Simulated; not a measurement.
**CHOSi (quartet): correlated methods under varied settings**

What do other methods and options give for CHOSi (quartet) at this geometry, and how long do they take?

Method: the settings change from run to run; program: unnamed code, Gaussian basis.

26 further runs of the same task are left out: 14 that didn't finish, 12 set aside as unsound or not needed. Runs told in other sessions of the task aren't counted.

### 1 The geometry

The geometry is a PBE0/def2-TZVP stationary point (not a proven minimum).

4 atoms, charge 0, spin multiplicity 4.

Atoms are counted from 1 here; the program's logs count them from 0.

Bond lengths: C1–O2 1.268 Å, O2–Si3 1.699 Å, Si3–H4 1.496 Å. Angles: C1–O2–Si3 139.4°, O2–Si3–H4 117.6°.

### 2 BCCD on UHF/cc-pVDZ

Contents of in.yaml:

```yaml
crystal:
  periodic: [false, false, false]
  atoms:
    - {symbol: C, position_ang: [0.000000, 0.333035, 1.722367]}
    - {symbol: O, position_ang: [0.000000, -0.312160, 0.630489]}
    - {symbol: Si, position_ang: [0.000000, -0.015246, -1.042169]}
    - {symbol: H, position_ang: [0.000000, 1.411369, -1.492570]}
basis:
  gaussian: {orbitals: cc-pVDZ}
magnetization: {spin_polarized: true, initial_magnetization: 3}
correlation: {method: bccd, electrons: valence}
output: {forces: true}
```

The run is started by

```bash
dft run in.yaml --threads 1 --pin off --events-out ev --progress --plain --max-ram 2393MiB
```

The log of the run, shortened:

```text
Functional definition: HF
  name "HF"
  cite "Fock, Z. Phys. 61, 126 (1930) doi:10.1007/BF01340294"
  parent pbe
[...]
489 factors; integrals over basis functions are off by at most 1.2e-3 eV
[...]
mean field -10941.19566382 eV, -402.0815244367 hartree, gradient 2.5e-6 eV, S^2 3.764759; 8 other end points of the search recorded, 0 dependent functions left out
determinant -10941.19566382 eV, -402.0815244367 hartree, with singles and doubles -10950.83673959 eV, -402.4358274361 hartree
determinant -10940.81766248 eV, -402.0676331436 hartree, with singles and doubles -10950.33571418 eV, -402.4174150920 hartree
determinant -10939.39451470 eV, -402.0153334274 hartree, with singles and doubles -10948.76242349 eV, -402.3595977254 hartree
determinant -10941.19566382 eV, -402.0815244367 hartree, with singles and doubles -10950.83865610 eV, -402.4358978666 hartree
determinant -10940.81766248 eV, -402.0676331436 hartree, with singles and doubles -10950.33610176 eV, -402.4174293352 hartree
7 core orbitals not correlated: weight in the atoms' cores, before any rotation towards them, 1.000 or more for the frozen orbitals, at most 0.000 for the correlated occupied ones
reference -10941.19566382 eV, -402.0815244367 hartree; 9, 6 occupied and 35, 38 virtual orbitals, 489 factors
second order -8.80806851 eV of doubles, -0.00000000 eV of singles
cycle   1  -9.60453583 eV  change    3.8e-2 eV  update   1.4e-2
[...]
cycle  16  -9.60790389 eV  change   -6.5e-8 eV  update   1.2e-7
[...]
Total energy: -10950.80356771 eV, -402.4346083921 hartree
Atom 0 at     0.000000     0.333035     1.722367 Å, force     0.000000     0.693837     0.992669 eV/Å
Atom 1 at     0.000000    -0.312160     0.630489 Å, force    -0.000000    -1.013379     0.341920 eV/Å
Atom 2 at     0.000000    -0.015246    -1.042169 Å, force     0.000000     0.269348    -1.303948 eV/Å
Atom 3 at     0.000000     1.411369    -1.492570 Å, force    -0.000000     0.050193    -0.030641 eV/Å
Dipole moment:    -0.000000    -0.065968    -0.684829 e Å
```

It took 13 s on 1 thread of Arm Neoverse V2, shared host.

From the report: ⟨S²⟩ of the determinant 3.765 (pure quartet: 3.75); correlation -9.6079 eV; largest double amplitude 0.08.

### 3 CCSD(T) on UHF/6-31G

in.yaml, as its differences from that of step 2:

```diff
@@ -8,5 +8,5 @@
 basis:
-  gaussian: {orbitals: cc-pVDZ}
+  gaussian: {orbitals: 6-31G}
 magnetization: {spin_polarized: true, initial_magnetization: 3}
-correlation: {method: bccd, electrons: valence}
+correlation: {method: ccsd_t, electrons: valence}
 output: {forces: true}
```

Same command.

The log of the run, shortened:

```text
Functional definition: HF
  name "HF"
  cite "Fock, Z. Phys. 61, 126 (1930) doi:10.1007/BF01340294"
  parent pbe
[...]
374 factors; integrals over basis functions are off by at most 2.0e-4 eV
[...]
mean field -10938.43683105 eV, -401.9801392023 hartree, gradient 7.0e-6 eV, S^2 3.760171; 10 other end points of the search recorded, 0 dependent functions left out
determinant -10938.43683105 eV, -401.9801392023 hartree, with singles and doubles -10944.46762640 eV, -402.2017668437 hartree
determinant -10938.05881767 eV, -401.9662474667 hartree, with singles and doubles -10943.94926030 eV, -402.1827172409 hartree
determinant -10936.78974463 eV, -401.9196098929 hartree, with singles and doubles -10942.56248979 eV, -402.1317543645 hartree
determinant -10935.17635376 eV, -401.8603188718 hartree, with singles and doubles -10940.84559628 eV, -402.0686596919 hartree
[...]
7 core orbitals not correlated: weight in the atoms' cores, before any rotation towards them, 1.000 or more for the frozen orbitals, at most 0.000 for the correlated occupied ones
reference -10938.43683105 eV, -401.9801392023 hartree; 9, 6 occupied and 17, 20 virtual orbitals, 374 factors
second order -5.47474139 eV of doubles, -0.00000000 eV of singles
cycle   1  -6.03259426 eV  change   -6.8e-7 eV  update   3.0e-6
[...]
cycle   5  -6.03259601 eV  change    4.1e-8 eV  update   1.8e-7
perturbative correction -0.18125676 eV, -0.0066610631 hartree
[...]
Total energy: -10944.65068382 eV, -402.2084940798 hartree
Atom 0 at     0.000000     0.333035     1.722367 Å, force    -0.000000     1.512989     3.008464 eV/Å
Atom 1 at     0.000000    -0.312160     0.630489 Å, force    -0.000000    -1.810140    -0.292784 eV/Å
Atom 2 at     0.000000    -0.015246    -1.042169 Å, force     0.000000    -0.192654    -2.575234 eV/Å
Atom 3 at     0.000000     1.411369    -1.492570 Å, force    -0.000000     0.489805    -0.140447 eV/Å
Dipole moment:     0.000000    -0.019002    -0.747853 e Å
```

Run time: 3.5 s. Hardware: 1 thread of Arm Neoverse V2, shared host.

From the report: ⟨S²⟩ of the determinant 3.760 (pure quartet: 3.75); correlation -6.2139 eV; T1 0.025; largest double amplitude 0.08.

### 4 CISD/6-31G*

in.yaml, as its differences from that of step 3:

```diff
@@ -8,5 +8,5 @@
 basis:
-  gaussian: {orbitals: 6-31G}
-magnetization: {spin_polarized: true, initial_magnetization: 3}
-correlation: {method: ccsd_t, electrons: valence}
+  gaussian: {orbitals: "6-31G*"}
+magnetization: {spin_polarized: false, initial_magnetization: 3}
+correlation: {active_space: {ras: {orbitals: [6, 3, 35], electrons: 15, max_holes: 2, max_particles: 2}, fixed_orbitals: true}}
 output: {forces: true}
```

Launched as before.

The log of the run, shortened:

```text
Functional definition: HF
  name "HF"
  cite "Fock, Z. Phys. 61, 126 (1930) doi:10.1007/BF01340294"
  parent pbe
[...]
467 factors; integrals over basis functions are off by at most 1.2e-3 eV
[...]
mean field -10940.36230791 eV, -402.0508991716 hartree, gradient 2.4e-6 eV, S^2 3.750000; 6 other end points of the search recorded, 0 dependent functions left out
reference -10940.36230791 eV, -402.0508991716 hartree; 16, 13 occupied and 35, 38 virtual orbitals, 467 factors
state -10948.89130636 eV, -402.3643340837 hartree
[...]
Total energy: -10948.89130636 eV, -402.3643340837 hartree
Atom 0 at     0.000000     0.333035     1.722367 Å, force     0.000000     0.576722     0.711984 eV/Å
Atom 1 at     0.000000    -0.312160     0.630489 Å, force     0.000000    -0.740160    -0.328275 eV/Å
Atom 2 at     0.000000    -0.015246    -1.042169 Å, force    -0.000000     0.340494    -0.447245 eV/Å
Atom 3 at     0.000000     1.411369    -1.492570 Å, force    -0.000000    -0.177056     0.063536 eV/Å
Dipole moment:     0.000000    -0.058588    -0.694585 e Å
```

Wall time 33 s (1 thread of Arm Neoverse V2, shared host).

From the report: 294,287 determinants.

### 5 CCSDTQ on UHF/STO-3G

Contents of in.yaml:

```yaml
crystal:
  periodic: [false, false, false]
  atoms:
    - {symbol: C, position_ang: [0.000000, 0.333035, 1.722367]}
    - {symbol: O, position_ang: [0.000000, -0.312160, 0.630489]}
    - {symbol: Si, position_ang: [0.000000, -0.015246, -1.042169]}
    - {symbol: H, position_ang: [0.000000, 1.411369, -1.492570]}
basis:
  gaussian: {orbitals: STO-3G}
magnetization: {spin_polarized: true, initial_magnetization: 3}
correlation: {method: ccsdtq, electrons: outside_noble_gas}
```

Same command.

The log of the run, shortened:

```text
Functional definition: HF
  name "HF"
  cite "Fock, Z. Phys. 61, 126 (1930) doi:10.1007/BF01340294"
  parent pbe
[...]
348 factors; integrals over basis functions are off by at most 2.9e-8 eV
[...]
mean field -10809.04721159 eV, -397.2251583904 hartree, gradient 1.7e-6 eV, S^2 3.766413; 8 other end points of the search recorded, 0 dependent functions left out
determinant -10809.04721159 eV, -397.2251583904 hartree, with singles and doubles -10812.34138502 eV, -397.3462170314 hartree
determinant -10808.42456170 eV, -397.2022764291 hartree, with singles and doubles -10811.47533701 eV, -397.3143903539 hartree
determinant -10807.53435150 eV, -397.1695618076 hartree, with singles and doubles -10810.62227374 eV, -397.2830408569 hartree
7 core orbitals not correlated: weight in the atoms' cores, before any rotation towards them, 1.000 or more for the frozen orbitals, at most 0.000 for the correlated occupied ones
reference -10809.04721159 eV, -397.2251583904 hartree; 9, 6 occupied and 4, 7 virtual orbitals, 348 factors
second order -2.63666131 eV of doubles, -0.00000000 eV of singles
cycle   1  -2.87346162 eV  change   -2.4e-1 eV  update   1.1e-1
[...]
cycle  26  -3.50538968 eV  change   -5.0e-7 eV  update   5.2e-7
Total energy: -10812.55260126 eV, -397.3539790850 hartree
```

Wall time 60 s (1 thread of Arm Neoverse V2, shared host); peak memory 0.75 GiB.

From the report: ⟨S²⟩ of the determinant 3.766 (pure quartet: 3.75); correlation -3.5054 eV; T1 0.030; largest double amplitude 0.11.

### 6 All runs side by side

Where basis and cores are those of an earlier UCCSDT(Q)/cc-pVDZ run (-10951.2133 eV), and the records show the same count of frozen orbitals and kind of state, the miss against it is given; a blank cell means that this couldn't be shown.

```
               level         correlated  functions  energy (eV)  from UCCSDT(Q) (meV)   time
 BCCD on UHF/cc-pVDZ            valence         51  -10950.8036                 409.7   13 s
CCSD(T) on UHF/6-31G            valence         33  -10944.6507                        3.5 s
         CISD/6-31G*  outside noble gas         51  -10948.8913                         33 s
CCSDTQ on UHF/STO-3G  outside noble gas         20  -10812.5526                         60 s
```

### 7 Summary of results

```
quantity                        value
    runs                            4
quickest  CCSD(T) on UHF/6-31G, 3.5 s
 slowest   CCSDTQ on UHF/STO-3G, 60 s
```

**Reading.** Total energies in different bases, with other cores or another treatment of relativity can't be set against each other. CCSDTQ on UHF/STO-3G took 17 times as long as CCSD(T) on UHF/6-31G; the jobs differ in more than the method.
